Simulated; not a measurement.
Rock-salt BaSe was calculated with LDA (PAW).

Numerical settings: plane-wave cutoff 520 eV, 10×10×10 k mesh, Fermi–Dirac smearing 0.01 eV, scalar-relativistic PAW data made under PBE.

Properties against volume:

```json
[
 {"V (Å³/atom)": "31.973", "P (GPa)": "3.15", "direct gap at Γ (eV)": "3.394", "smallest gap on the k mesh (eV)": "1.605"},
 {"V (Å³/atom)": "32.654", "P (GPa)": "1.98", "direct gap at Γ (eV)": "3.289", "smallest gap on the k mesh (eV)": "1.651"},
 {"V (Å³/atom)": "33.334", "P (GPa)": "0.94", "direct gap at Γ (eV)": "3.190", "smallest gap on the k mesh (eV)": "1.693"},
 {"V (Å³/atom)": "34.014", "P (GPa)": "0.00", "direct gap at Γ (eV)": "3.094", "smallest gap on the k mesh (eV)": "1.732"},
 {"V (Å³/atom)": "34.694", "P (GPa)": "-0.84", "direct gap at Γ (eV)": "3.003", "smallest gap on the k mesh (eV)": "1.768"},
 {"V (Å³/atom)": "35.375", "P (GPa)": "-1.59", "direct gap at Γ (eV)": "2.916", "smallest gap on the k mesh (eV)": "1.802"},
 {"V (Å³/atom)": "36.055", "P (GPa)": "-2.26", "direct gap at Γ (eV)": "2.832", "smallest gap on the k mesh (eV)": "1.833"}
]
```

The fundamental gap (1.73 eV at the equilibrium volume, with added k points) lies elsewhere than Γ–Γ.

Measured, for comparison: band gap 3.42 eV (2 K, zero-point motion not removed, indirect Γ–X, single crystal, as cited; as tabulated in Sobolev et al. (2017), doi:10.1007/s10812-017-0427-1).

Spin–orbit coupling is not included.
